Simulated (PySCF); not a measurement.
`CC(C)(C)C`: ΔSCF against reference XPS values

Measured values to reproduce (core binding energies): C 1s of C1/C3/C4/C5 290.37 eV [1]; C 1s of C2 290.66 eV [1]. Sources and the comparison follow the method.

Compound: C5H12.
Geometry (PBE0-D3(BJ)/def2-TZVP, Å), atoms numbered from 1 in this order:
```xyz
17
C5H12 angstrom
C      0.0037   -0.7082    1.3519
C     -0.0015   -0.0002    0.0002
C      0.3967    1.4607    0.1899
C     -1.4000   -0.0717   -0.6058
C      0.9935   -0.6814   -0.9345
H     -0.6991   -0.2368    2.0446
H     -0.2835   -1.7581    1.2459
H      0.9971   -0.6763    1.8079
H      0.4064    1.9921   -0.7658
H     -0.3042    1.9753    0.8532
H      1.3949    1.5413    0.6291
H     -2.1359    0.4036    0.0488
H     -1.7084   -1.1096   -0.7598
H     -1.4347    0.4358   -1.5740
H      0.7360   -1.7340   -1.0821
H      2.0076   -0.6380   -0.5275
H      1.0050   -0.1980   -1.9154
```

Theory: delta-SCF UKS SCAN, pcX-3 on the ionised atom, pcseg-2 elsewhere, spin-free X2C in PySCF. Binding energies are ΔSCF values: E(core-ionised, relaxed orbitals) − E(ground state) at a fixed geometry, referred to the vacuum level.

```json
{"atom": "C1/C3/C4/C5", "environment": "methyl carbon", "level": "C 1s", "this calculation (eV)": "290.17", "reference (eV)": "290.37", "difference (eV)": "-0.20", "source": "[1]"}
{"atom": "C2", "environment": "quaternary sp3 carbon", "level": "C 1s", "this calculation (eV)": "290.47", "reference (eV)": "290.66", "difference (eV)": "-0.19", "source": "[1]"}
```

[1] measured, gas; Wang, Chong, Molecules 2025, 30, 2887 (The role of exchange energy in modeling core-electron binding energies of strongly polar bonds) Note: vertical.

Question: How far is it from the measured entries?

Answer: Over the 2 different measured values (2 distinct lines) the mean signed difference is -0.19 eV, the mean unsigned one 0.19 eV and the largest 0.20 eV. The calculation is vertical and has no vibrational structure, and measured positions depend on the energy calibration.

Lowest listed C 1s: C1/C3/C4/C5, bonded to C and 3 H. Highest, 0.30 eV above it: C2, bonded to 4 C. Summing the Pauling electronegativity differences to the bonded atoms, each weighted by its formal bond order, gives -1.05 for the lowest site and 0.00 for the highest.

Atoms equivalent by their bonding share one computed value, that of the first of them. Isolated species at its PBE0-D3(BJ)/def2-TZVP geometry, gas phase.

The PySCF run behind this (17 atoms in its input) took 83 s on 2 threads of AMD EPYC, with a peak memory of 2 GiB. The host was shared with other jobs.
